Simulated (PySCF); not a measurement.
**OH (SMILES [OH]): UCAM-B3LYP/aug-cc-pVTZ**

What is the vertical electron affinity of OH at UCAM-B3LYP/aug-cc-pVTZ? The job is set up through a Python script.

The calculation is run with PySCF 2.14.0.

2 further runs of the same task are left out: 2 set aside as unsound or not needed. Runs told in other sessions of the task aren't counted.

**Experimental background.**

The best established values for the free radical concern the A ²Σ⁺–X ²Π transition. Comb-referenced laser-induced fluorescence on a cold molecular beam puts the v = 0 origin of A at 971954529.2 MHz for ¹⁶OH and at 973940524.8 MHz for ¹⁶OD, the latter with errors of 0.021 and 0.062 MHz [1]. These are origins of an effective Hamiltonian written in N². The stretch is softer in A than in X, so zero-point energy lowers the origin by roughly 280 cm⁻¹ in OH and 200 cm⁻¹ in OD relative to the difference between the potential minima.

For OD, a fit to earlier term values gives 32528.873 cm⁻¹, counted from the lowest X level [2]. This is about 42 cm⁻¹ above the beam value because the zero of energy differs.

The rotational constants of A (v = 0) are 508601.5809 ± 0.0053 MHz for OH and 271124.841 ± 0.013 MHz for OD [1]. For X (v = 0), a global fit from earlier work gives 555661.4693 and 296158.6891 MHz [1], while another set based on earlier data has 18.5504 and 9.8831 cm⁻¹ [2]. The two OH values differ by about 0.016 cm⁻¹, probably through the form of the Hamiltonian. The spin-orbit constant of X in OH, also from earlier data, is −139.0746 cm⁻¹ [2].

Hyperfine constants of A (v = 0) come from fits that join the beam lines to earlier splittings. For the proton, b_F is 772.077 ± 0.026 MHz and c is 161.732 ± 0.068 MHz; for the deuteron they are 118.468 ± 0.020 and 24.863 ± 0.056 MHz, with eQq₀ = 0.277 ± 0.026 MHz [1]. The ratios of H to D, near 6.5, are those expected from the nuclear moments.

The D ²Σ⁻ state was measured by vacuum-ultraviolet Fourier-transform absorption in discharges through water vapour and helium. Counted from the lowest X level, its v = 0 and v = 1 origins are 81798.3457 ± 0.0084 and 84361.745 ± 0.033 cm⁻¹ in OH, and 81904.8700 ± 0.0092 and 83813.5024 ± 0.0059 cm⁻¹ in OD [2]. The vibrational intervals are thus 2563.40 and 1908.63 cm⁻¹. In OD, B is 8.22893 ± 0.00045 cm⁻¹ for v = 0 and 8.0568 ± 0.0059 cm⁻¹ for v = 1 [2].

Matrix values are less direct. The OH stretch lies at 3548.5 cm⁻¹ in irradiated, carbon-doped solid argon at 10 K [4]. A harmonic frequency for the free radical should be roughly 190 cm⁻¹ higher, mostly through anharmonicity, with some 20 cm⁻¹ due to the matrix. In solid neon at 7 K, OH from photolysed trace water shows sharp lines at 308 and 283 nm [3], which match the 0–0 and 1–0 bands of A–X.

The most doubtful value for structural comparison is B = 15.201 ± 0.014 cm⁻¹ for D (v = 0) in OH, a locally perturbed level fitted with higher-order terms [2]. It is about two per cent below what mass scaling from OD gives.

Sources

[1] "Precision spectra of $A\, ^2\Sigma^+,v'=0 \leftarrow X\, ^2\Pi_{3/2},v''=0,J''=3/2$ transitions in $^{16}$OH and $^{16}$OD" (2018, arXiv:1805.10194)
[2] "High-resolution one-photon absorption spectroscopy of the $D\,{}^2\Sigma^- \leftarrow X\,{}^2\Pi$ system of radical OH and OD" (2017, arXiv:1709.02509)
[3] "Can neutral and ionized PAHs be carriers of the UV extinction bump and the diffuse interstellar bands?" (2011, arXiv:1108.2972)
[4] "Laboratory experiments on the low temperature formation of carbonaceous grains in the ISM" (2017, arXiv:1710.08445)

This is context; the session makes no direct comparison.

### Step 1. The structure to begin with

OH has 2 atoms, charge 0, and is taken as a doublet. As SMILES, `[OH]`. The shape is that of a GFN2-xTB optimisation.

Bond lengths: O1–H2 0.963 Å.

### Step 2. A single-point energy at UCAM-B3LYP/aug-cc-pVTZ

input.py reads:

```python
from pyscf import gto, dft

molecule = gto.M(
    atom='O 0.411770 -0.131830 0.212430; H -0.411770 0.131830 -0.212430',
    verbose=3,
    max_memory=1860,
    spin=1,
    basis='aug-cc-pvtz',
)

mf = dft.UKS(molecule, xc='cam-b3lyp')
mf.grids.level = 5
mf.conv_tol = 1e-10
mf.kernel()
if not mf.converged:
    mf = mf.newton().run(mf.mo_coeff, mf.mo_occ)

e_tot = mf.e_tot
print(f'total energy: {e_tot:.8f} hartree')
```

Started as:

```console
$ OMP_NUM_THREADS=1 python input.py
```

What it wrote:

```text
WARN: HOMO -0.415187424022747 >= LUMO -0.415187424022745

converged SCF energy = -75.7424235618561  <S^2> = 0.75261521  2S+1 = 2.0026135
total energy: -75.74242356 hartree
```

Run time: 6.6 s. Hardware: 1 thread of Arm Neoverse V1, shared host; peak memory 0.32 GiB.

### Step 3. The singlet anion at the same level

calc.py reads:

```python
from pyscf import gto, dft

mol = gto.Mole()
mol.atom = 'O 0.411770 -0.131830 0.212430; H -0.411770 0.131830 -0.212430'
mol.basis = 'aug-cc-pvtz'
mol.verbose = 3
mol.charge = -1
mol.max_memory = 1860
mol.build()

calc0 = dft.RKS(mol)
calc0.xc = 'cam-b3lyp'
calc0.grids.level = 5
calc0.conv_tol = 1e-10
calc0.kernel()
if not calc0.converged:
    calc0 = calc0.newton().run(calc0.mo_coeff, calc0.mo_occ)

e_tot = calc0.e_tot
print('Final energy', e_tot)
```

Started as:

```console
$ OMP_NUM_THREADS=1 python calc.py
```

What it wrote:

```text
converged SCF energy = -75.8092141714889
Final energy -75.80921417148893
```

Wall time 4.5 s (1 thread of Arm Neoverse V1, shared host); peak memory 0.31 GiB.

### Step 4. Results

At UCAM-B3LYP/aug-cc-pVTZ:

| quantity | value |
| --- | --- |
| doublet OH: total energy | -75.74242 Eh |
| doublet OH: dipole moment | 1.67 D |
| doublet OH: HOMO energy (highest over α and β) | -10.89 eV |
| doublet OH: LUMO energy (lowest over α and β) | -3.30 eV |
| doublet OH: ⟨S²⟩ | 0.753 |
| singlet anion: total energy | -75.80921 Eh |
| singlet anion: HOMO energy | -0.72 eV |
| singlet anion: LUMO energy | 4.32 eV |
| singlet anion: HOMO–LUMO gap (to an unbound level, set by the basis) | 5.04 eV |
| vertical electron affinity (to the singlet anion) | 1.817 eV |

**Reading.** At fixed nuclei the extra electron is bound by 1.82 eV (175 kJ/mol).
